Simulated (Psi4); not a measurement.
# AlCl (SMILES [Al][Cl]): a chain of runs

Wanted: a structure relaxation (singlet AlCl, PBE0/def2-TZVP), then a single-point energy (doublet AlCl+, UPBE0/def2-TZVP), then a structure relaxation (doublet AlCl+, UPBE0/def2-TZVP), then the energy (singlet AlCl, PBE0/def2-TZVP) of AlCl. 

The results are computed with Psi4 1.11.

**The experiment to reproduce.**

From Huber and Herzberg, Constants of Diatomic Molecules, for the gas: bond length 2.13011 Å.

How close the calculation comes is told below.

**1. The structure to begin with**

AlCl: 2 atoms, total charge 0, spin state singlet. As SMILES, `[Al][Cl]`. Geometry: the measured bond length. The run starts from this shape.

Bond lengths: Al1–Cl2 2.130 Å.

**2. A geometry optimisation at PBE0/def2-TZVP (density fitting) (run 1)**

alcl.xyz

```xyz
2
AlCl
Al     0.000000     0.000000     0.000000
Cl     0.000000     0.000000     2.130113
```

run.py

```python
import psi4

psi4.set_memory(1600000000)
psi4.set_num_threads(1)
psi4.core.set_output_file('psi4.out', False)

with open('alcl.xyz') as f:
    atoms = ''.join(f.readlines()[2:])
molecule = psi4.geometry('0 1\n' + atoms + '')

options = {'basis': 'def2-TZVP', 'reference': 'rks'}
psi4.set_options(options)

e = psi4.optimize('PBE0')
print(f'total energy {e:.8f} hartree = {e * 27.211386:.5f} eV')
molecule.save_xyz_file('final.xyz', False)
```

Command:

```bash
$ python run.py
```

psi4.out:

```text
[...]
  Running in c2v symmetry.
[...]
  Nuclear repulsion =   54.902328448335837
[...]
  Multiplicity = 1
[...]
  Nalpha       = 15
  Nbeta        = 15
[...]
    Number of basis functions: 74
[...]
   @DF-RKS iter   1:  -702.39096813443916   -3.26016e-01   9.28058e-03 DIIS/ADIIS
[...]
   @DF-RKS iter   7:  -702.43604597125614   -1.13687e-13   5.76318e-09 DIIS
[...]
  @DF-RKS Final Energy:  -702.43604597125614
   => Energetics <=
    Nuclear Repulsion Energy =             54.4973726469966593
    One-Electron Energy =               -1081.5614618182150934
    Two-Electron Energy =                 359.8350087753840398
    DFT Exchange-Correlation Energy =     -35.2069655754216839
    Empirical Dispersion Energy =           0.0000000000000000
    VV10 Nonlocal Energy =                  0.0000000000000000
    Total Energy =                       -702.4360459712561351
[...]
 Multipole Moments:
 ------------------------------------------------------------------------------------
     Multipole            Electronic (a.u.)      Nuclear  (a.u.)        Total (a.u.)
 ------------------------------------------------------------------------------------
 L = 1.  Multiply by 2.5417464519 to convert [e a0] to [Debye]
 Dipole X            :          0.0000000            0.0000000            0.0000000
 Dipole Y            :          0.0000000            0.0000000            0.0000000
 Dipole Z            :         -0.8577770            0.2677994           -0.5899776
 Magnitude           :                                                    0.5899776
[...]
  -Total Gradient:
     Atom            X                  Y                   Z
    ------   -----------------  -----------------  -----------------
       1        0.000000000000     0.000000000000     0.000032855504
       2        0.000000000000     0.000000000000    -0.000080749365
[...]
```

The script printed:

```text
Some dependencies such as QCElemental have not yet finished migration to pydantic v2. If issues are encountered please downgrade pydantic or upgrade QCElemental as appropriate
Optimizer: Optimization complete!
total energy -702.43604597 hartree = -19114.25839 eV
```

It took 3.9 s on 1 thread of AMD EPYC 9R45 (Zen 5), shared host; peak memory 0.33 GiB.

Step by step:

```csv
step,energy from the first frame kept (eV),largest force (eV/Å)
0,0.0000,0.2107
1,-0.0014,0.0874
2,-0.0016,0.0042
```

After the run. Bond lengths: Al1–Cl2 2.146 Å.

**3. The doublet cation: the energy at UPBE0/def2-TZVP (density fitting) (run 2)**

alcl.xyz

```xyz
2
AlCl
Al     0.000000     0.000000    -0.008935
Cl     0.000000     0.000000     2.137007
```

calc.py

```python
import psi4

psi4.set_memory(1600000000)
psi4.set_num_threads(1)
psi4.set_output_file('run.log', False)

with open('alcl.xyz') as f:
    atoms = ''.join(f.readlines()[2:])
geom = psi4.geometry('1 2\n' + atoms + '')

psi4.set_options(dict(reference='uks'))

energy_value, wavefunction = psi4.energy("pbe0/def2-TZVP", molecule=geom, return_wfn=True)
print(f'pbe0/def2-TZVP energy: {energy_value:.10f} Eh')
```

Command:

```bash
$ python calc.py
```

run.log:

```text
[...]
  Running in c2v symmetry.
[...]
  Nuclear repulsion =   54.497355267789167
[...]
  Multiplicity = 2
[...]
  Nalpha       = 15
  Nbeta        = 14
[...]
    Number of basis functions: 74
[...]
   @DF-UKS iter   1:  -702.04742120436731    9.21531e-03   8.33783e-03 DIIS/ADIIS
[...]
   @DF-UKS iter   9:  -702.09690072125113   -3.85654e-08   9.44409e-07 DIIS
[...]
   @S^2 Observed:                7.537312324E-01
[...]
  @DF-UKS Final Energy:  -702.09690072125113
   => Energetics <=
    Nuclear Repulsion Energy =             54.4973552677891675
    One-Electron Energy =               -1073.3185315298669593
    Two-Electron Energy =                 351.7304924013218965
    DFT Exchange-Correlation Energy =     -35.0062168604953285
    Empirical Dispersion Energy =           0.0000000000000000
    VV10 Nonlocal Energy =                  0.0000000000000000
    Total Energy =                       -702.0969007212512452
[...]
 Multipole Moments:
 ------------------------------------------------------------------------------------
     Multipole            Electronic (a.u.)      Nuclear  (a.u.)        Total (a.u.)
 ------------------------------------------------------------------------------------
 L = 1.  Multiply by 2.5417464519 to convert [e a0] to [Debye]
 Dipole X            :          0.0000000            0.0000000            0.0000000
 Dipole Y            :          0.0000000            0.0000000            0.0000000
 Dipole Z            :         -2.6921469            0.2677995           -2.4243474
 Magnitude           :                                                    2.4243474
[...]
```

Standard output:

```text
pbe0/def2-TZVP energy: -702.0969007213 Eh
```

Wall time 1.8 s (1 thread of AMD EPYC 9R45 (Zen 5), shared host); peak memory 0.28 GiB.

**4. The doublet cation: a structure relaxation at UPBE0/def2-TZVP (density fitting) (run 3)**

alcl.dat

```
memory 1600 mb

molecule geom {
  1 2
  Al
  Cl 1 r2

  r2 = 2.145942
  units angstrom
  symmetry c1
}

set globals {
  basis     def2-TZVP
  reference uks
}

result, w = opt('pbe0', return_wfn=True)
print_variables()
```

Command:

```bash
$ psi4 alcl.dat alcl.out -n 1
```

alcl.out:

```text
[...]
  Running in c1 symmetry.
[...]
  Nuclear repulsion =   54.497355267789167
[...]
  Multiplicity = 2
[...]
  Nalpha       = 15
  Nbeta        = 14
[...]
    Number of basis functions: 74
[...]
   @DF-UKS iter   1:  -702.04742120436742    9.21531e-03   4.65656e-03 DIIS/ADIIS
[...]
   @DF-UKS iter   7:  -702.10143656817024   -9.66338e-12   6.81780e-09 DIIS
[...]
   @S^2 Observed:                7.524258368E-01
[...]
  @DF-UKS Final Energy:  -702.10143656817024
   => Energetics <=
    Nuclear Repulsion Energy =             57.7713263507493551
    One-Electron Energy =               -1079.7640176282761786
    Two-Electron Energy =                 354.9240304016444156
    DFT Exchange-Correlation Energy =     -35.0327756922877924
    Empirical Dispersion Energy =           0.0000000000000000
    VV10 Nonlocal Energy =                  0.0000000000000000
    Total Energy =                       -702.1014365681702429
[...]
  -Total Gradient:
     Atom            X                  Y                   Z
    ------   -----------------  -----------------  -----------------
       1        0.000000000000    -0.000000000000    -0.000243675108
       2        0.000000000000     0.000000000000     0.000206254858
[...]
    Final optimized geometry and variables:
    Molecular point group: c1
    Full point group: C_inf_v
    Geometry (in Angstrom), charge = 1, multiplicity = 2:
    AL
    CL            1          r2
    r2        =    2.0243288660
  Variable Map:
  ----------------------------------------------------------------------------
  "CURRENT ENERGY"              =>    -702.101436568170
  "CURRENT REFERENCE ENERGY"    =>    -702.101436568170
  "DD SOLVATION ENERGY"         =>       0.000000000000
  "DFT FUNCTIONAL TOTAL ENERGY" =>    -702.101436568170
[...]
```

Standard output:

```text
Optimizer: Optimization complete!
```

Wall time 9.3 s (1 thread of AMD EPYC 9R45 (Zen 5), shared host); peak memory 0.33 GiB.

The path in brief:

```csv
step,energy from the first frame kept (eV),largest force (eV/Å)
0,0.0000,1.8234
1,-0.1088,0.7201
2,-0.1214,0.2937
3,-0.1232,0.0954
4,-0.1234,0.0345
5,-0.1234,0.0125
```

After the run. Bond lengths: Al1–Cl2 2.024 Å.

**5. The energy at PBE0/def2-TZVP (density fitting) (run 4)**

alcl.inp

```
memory 1600 mb

molecule m {
  Al     0.000000     0.000000     0.059711
  Cl     0.000000     0.000000     2.084040
  symmetry c1
}

set globals {
  reference rks
}

e_tot = energy('pbe0/def2-TZVP')
```

Command:

```bash
$ psi4 alcl.inp alcl.out -n 1
```

alcl.out:

```text
[...]
  Running in c1 symmetry.
[...]
  Nuclear repulsion =   57.771322526165477
[...]
  Multiplicity = 1
[...]
  Nalpha       = 15
  Nbeta        = 15
[...]
    Number of basis functions: 74
[...]
   @DF-RKS iter   1:  -702.38659725912316   -2.61236e-01   5.24190e-03 ADIIS/DIIS
[...]
   @DF-RKS iter   7:  -702.43192558315218   -5.97142e-08   6.11374e-07 DIIS
[...]
  @DF-RKS Final Energy:  -702.43192558315218
   => Energetics <=
    Nuclear Repulsion Energy =             57.7713225261654770
    One-Electron Energy =               -1087.9709939982215019
    Two-Electron Energy =                 362.9960809335998988
    DFT Exchange-Correlation Energy =     -35.2283350446959673
    Empirical Dispersion Energy =           0.0000000000000000
    VV10 Nonlocal Energy =                  0.0000000000000000
    Total Energy =                       -702.4319255831521787
[...]
 Multipole Moments:
 ------------------------------------------------------------------------------------
     Multipole            Electronic (a.u.)      Nuclear  (a.u.)        Total (a.u.)
 ------------------------------------------------------------------------------------
 L = 1.  Multiply by 2.5417464519 to convert [e a0] to [Debye]
 Dipole X            :         -0.0000000            0.0000000           -0.0000000
 Dipole Y            :         -0.0000000            0.0000000           -0.0000000
 Dipole Z            :         -0.5234581            0.2526230           -0.2708351
 Magnitude           :                                                    0.2708351
[...]
```

Wall time 1.4 s (1 thread of AMD EPYC 9R45 (Zen 5), shared host); peak memory 0.29 GiB.

**6. Outcome**

| quantity | value |
| --- | --- |
| run 1, PBE0/def2-TZVP: total energy at the end | -702.43605 Eh |
| run 1, PBE0/def2-TZVP: dipole moment | 1.50 D |
| run 1, PBE0/def2-TZVP: HOMO energy | -7.00 eV |
| run 1, PBE0/def2-TZVP: LUMO energy | -1.65 eV |
| run 1, PBE0/def2-TZVP: HOMO–LUMO gap | 5.35 eV |
| run 1, PBE0/def2-TZVP: bond length | 2.146 Å |
| doublet cation, run 2: total energy | -702.09690 Eh |
| doublet cation, run 2: HOMO energy (highest over α and β) | -14.87 eV |
| doublet cation, run 2: LUMO energy (lowest over α and β) | -11.43 eV |
| doublet cation, run 2: ⟨S²⟩ | 0.754 |
| doublet cation, run 3: total energy at the end | -702.10144 Eh |
| doublet cation, run 3: HOMO energy (highest over α and β) | -14.76 eV |
| doublet cation, run 3: LUMO energy (lowest over α and β) | -11.19 eV |
| doublet cation, run 3: bond length | 2.024 Å |
| doublet cation, run 3: ⟨S²⟩ | 0.752 |
| run 4, PBE0/def2-TZVP: total energy | -702.43193 Eh |
| run 4, PBE0/def2-TZVP: dipole moment | 0.69 D |
| run 4, PBE0/def2-TZVP: HOMO energy | -6.75 eV |
| run 4, PBE0/def2-TZVP: LUMO energy | -1.45 eV |
| run 4, PBE0/def2-TZVP: HOMO–LUMO gap | 5.30 eV |
| adiabatic ionisation energy (to the doublet cation, no zero-point term) | 9.105 eV |

In words: The adiabatic ionisation energy (to the doublet cation, no zero-point term) is 9.11 eV (210 kcal/mol). The optimisation (run 1, PBE0/def2-TZVP) took 3 steps and changed the energy by -0.002 eV. At PBE0/def2-TZVP: Experiment gives 2.130 Å for the bond length (Huber and Herzberg, Constants of Diatomic Molecules), so the computed value is 0.016 Å (0.7 %) too high. The optimisation (doublet cation, run 3) took 6 steps and changed the energy by -0.123 eV.
